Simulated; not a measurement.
Rock-salt SrS was calculated with HSE06 (plane waves, PAW).

Run with plane-wave cutoff 460 eV, 8×8×8 k mesh, Fermi–Dirac smearing 0.01 eV, scalar-relativistic PAW data made under PBE.

The volume scan:

| V (Å³/atom) | E − E_lowest (meV/atom) | P (GPa) |
|---|---|---|
| 26.081 | 12.55 | 3.01 |
| 26.724 | 3.51 | 1.53 |
| 27.454 | 0.00 | 0.05 |
| 28.140 | 2.43 | -1.16 |
| 28.826 | 9.72 | -2.22 |

Problem. Estimate the bulk modulus from the pressures at 26.724 and 28.140 Å³/atom, and compare it with a fit to all energies.

Solution. B = −V dP/dV. Between V = 26.724 and 28.140 Å³/atom, dP/dV = (-1.16 − (1.53))/(28.140 − 26.724) = -1.90 GPa per Å³/atom; at the midpoint 27.432 Å³/atom this gives B ≈ 52.1 GPa. The third-order Birch–Murnaghan fit gives V0 = 27.481 Å³/atom, B0 = 51.5 GPa, B′ = 4.3, which lies 1 % below that estimate.

Measured, for comparison: equilibrium volume per atom 27.32 Å³/atom (temperature not stated, not corrected to a static lattice; as tabulated in Roshan et al. (2021), arXiv:2110.13857). Computed (rounded) less measured: equilibrium volume per atom +0.6 %.

The result took around 10 core-minutes (rough).

The program is an electronic-structure code.
